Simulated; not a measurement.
CdO:
```
CdO
1.0
    0.00000     2.38379     2.38379
    2.38379     0.00000     2.38379
    2.38379     2.38379     0.00000
O Cd
1 1
Direct
  0.00000   0.00000   0.00000
  0.50000   0.50000   0.50000
```

Relaxed with PBE. Special points in fractions of this cell's reciprocal vectors: Γ (0.000, 0.000, 0.000); X (0.500, 0.000, 0.500); U (0.625, 0.250, 0.625); K (0.375, 0.375, 0.750); L (0.500, 0.500, 0.500); W (0.500, 0.250, 0.750).

Q: List the band energies nearest the Fermi level at these points for PBE in a plane-wave PAW code.

A: In eV from the Fermi level; about four levels below and three above (degenerate sets whole), none deeper than 8.9 eV; … stands for higher levels left out; points with the same levels are listed once.

| k | below | above |
|---|---|---|
| Γ | -1.25 -1.25 -1.25 -0.54 | … |
| X | -5.80 -4.06 -2.16 -2.16 | 3.68 … |
| U | -6.04 -3.23 -2.77 -1.22 | 5.17 … |
| L | -6.18 -6.18 -3.75 -0.05 -0.05 | 4.36 … |
| W | -5.89 -2.84 -2.84 -1.83 | 5.71 … |

Space group Fm-3m (rock salt). The cell was relaxed with PBE under the symmetry of its start; of distortions, only those at the zone centre were tested. The volume moved by 25 % from the start of the relaxation. The measured gap is 0.84 eV (lower of two indirect gaps; 0 K or low temperature; 100 K; as given in E. Menéndez-Proupin, G. Gutiérrez, E. Palmero et al., Physical Review B (2004), arXiv:cond-mat/0405700), which this level misses. Scalar-relativistic: spin–orbit coupling is off unless named, which matters more the heavier the elements.

Potentials: the later of the program's two PAW sets.
